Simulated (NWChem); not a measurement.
# PBE/def2-SVP run of C2H2F2 (vinylidene fluoride)

Aim: the energy of C2H2F2 (vinylidene fluoride). 

The calculation is run with NWChem 7.3.0.

21 further runs of the same task are left out: 21 set aside as unsound or not needed.

**What was measured.**

NIST CCCBDB quotes, for the gas: dipole moment 1.38 D.

The runs below are set against these values where they give the same quantity.

## Step 1: The system as given

C2H2F2: 6 atoms, total charge 0, spin state singlet. As SMILES, `C=C(F)F`. The coordinates come from a PBE0-D4/def2-TZVP relaxation.

Bond lengths: C1–C2 1.315 Å, C2–F3 1.313 Å, C2–F4 1.313 Å, C1–H5 1.079 Å, C1–H6 1.079 Å. Angles: C1–C2–F3 125.2°, C1–C2–F4 125.2°, F3–C2–F4 109.6°, C2–C1–H5 119.7°, C2–C1–H6 119.7°, H5–C1–H6 120.6°.

## Step 2: The energy at PBE/def2-SVP

The input, input.nw:

```
start input
memory stack 880 mb heap 220 mb global 1100 mb

geometry units bohr noautosym nocenter noautoz
  C  -0.21901926  0.89006100 -1.02876690
  C   0.19842124 -0.74568593  0.79387394
  F  -0.85963641 -0.68710442  3.03792372
  F   1.73703625 -2.68737952  0.64817606
  H   0.74493004  0.68143524 -2.81266836
  H  -1.52236337  2.42792012 -0.72603278
end

basis spherical bse
  * library def2-SVP
end

dft
  xc xpbe96 cpbe96
  grid fine
  convergence energy 1e-05
  iterations 100
  mulliken
  noprint "final vectors analysis"
end

task dft
```

Started as:

```console
$ nwchem input.nw > input.out
```

The program printed:

```text
[...]
          Wavefunction type:  closed shell.
          No. of atoms     :     6
          No. of electrons :    32
[...]
          Charge           :     0
          Spin multiplicity:     1
[...]
          AO basis - number of functions:    66
[...]
              XC Information
              --------------
          PerdewBurkeErnzerhof Exchange Functional  1.000
            Perdew 1991 LDA Correlation Functional  1.000 local
           PerdewBurkeErnz. Correlation Functional  1.000 non-local
[...]
 d= 0,ls=0.0,diis     1   -276.4528674912 -3.95D+02  2.51D-02  1.05D+00     0.5
[...]
 d= 0,ls=0.0,diis     9   -276.5703953838 -2.44D-07  4.19D-06  1.69D-07     3.0
         Total DFT energy =     -276.570395383838
      One electron energy =     -616.077032662425
           Coulomb energy =      253.442497512415
    Exchange-Corr. energy =      -32.189052013323
 Nuclear repulsion energy =      118.253191779495
[...]
      Total Density - Mulliken Population Analysis
     ---------------------------------------------
    Atom       Charge   Shell Charges
 -----------   ------   -------------------------------------------------------
    1 C    6     6.15   1.98  0.88  0.24  2.15  0.88  0.02
    2 C    6     5.72   1.98  0.92  0.07  1.99  0.62  0.13
    3 F    9     9.12   1.99  1.14  0.75  3.35  1.87  0.01
    4 F    9     9.12   1.99  1.14  0.75  3.35  1.87  0.01
    5 H    1     0.95   0.73  0.19  0.03
    6 H    1     0.95   0.73  0.19  0.03
[...]
```

Wall time 3.6 s (1 thread of AMD EPYC 9R45 (Zen 5), shared host); peak memory 0.11 GiB.

## Step 3: What came out

Level: PBE/def2-SVP.

```
     quantity          value
 total energy  -276.57040 Eh
dipole moment         0.84 D
```

Experiment gives 1.38 D for the dipole moment (NIST CCCBDB), so the computed value is 0.54 D (39 %) too low.
